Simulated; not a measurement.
With the unnamed program at the r²SCAN level (PAW), BeO in the wurtzite structure (P6_3mc) relaxes to a = 2.690 Å, c = 4.369 Å. Be has 4 nearest neighbours from 1.64 Å (tetrahedral); O has 4 nearest neighbours from 1.64 Å (tetrahedral). Its formation energy from the elements is -2.96 eV/atom, with no fitted shifts.

It is gapped at this level: 8.55 eV (direct). The valence maximum lies at Γ and the conduction minimum at Γ. HSE06 on the same cell gives 9.58 eV. The electron mass is 0.53, 0.61, 0.61 mₑ (principal values). The hole mass is 0.38, 3.3, 3.3 mₑ (principal values).

The bulk modulus is 225 GPa. The relaxed-ion elastic constants in GPa are C11 = 462, C12 = 126, C13 = 87.5, C33 = 501, C44 = 149. The elastic constants imply a Debye temperature near 1280 K. Perturbation theory gives ε∞ = 2.93 (xx = yy), 2.98 (zz). Letting the ions move raises it to ε0 = 6.68 (xx = yy), 7.46 (zz). Born charges are Be +1.83, O -1.83 e. The phonon dispersion is stable (no imaginary branch). Without the LO–TO term the highest mode at Γ lies at 897 cm⁻¹. Bader charges are Be +1.76, O -1.76 e.

Measured, for comparison: gap (eV) 11.29 [Γ/Γ; static lattice; as given in Anna Miglio, Véronique Brousseau-Couture, Emile Godbout et al., npj Computational Materials (2020), arXiv:2011.12765] against 8.55; HSE06 9.58; ε∞ 2.95 [temperature not stated; as given in Jiangang He, Cesare Franchini, Journal of Physics Condensed Matter (2017), arXiv:1706.08159] against 2.95; K_Hill (GPa) 224 [temperature not stated; as given in Cormac Toher, Corey Oses, Jose J. Plata et al., Physical Review Materials (2017), arXiv:1611.05714] against 225. The calculation is for a static lattice.

Symmetry was held in the r²SCAN relaxation. The references are the lowest solids computed at this level, not always the standard phases (solids in place of the gases).

Potentials: the earlier of the program's two PAW sets. The files were generated under PBE; for other functionals the program regenerates the frozen cores, and for LDA and PBEsol the local potential too.
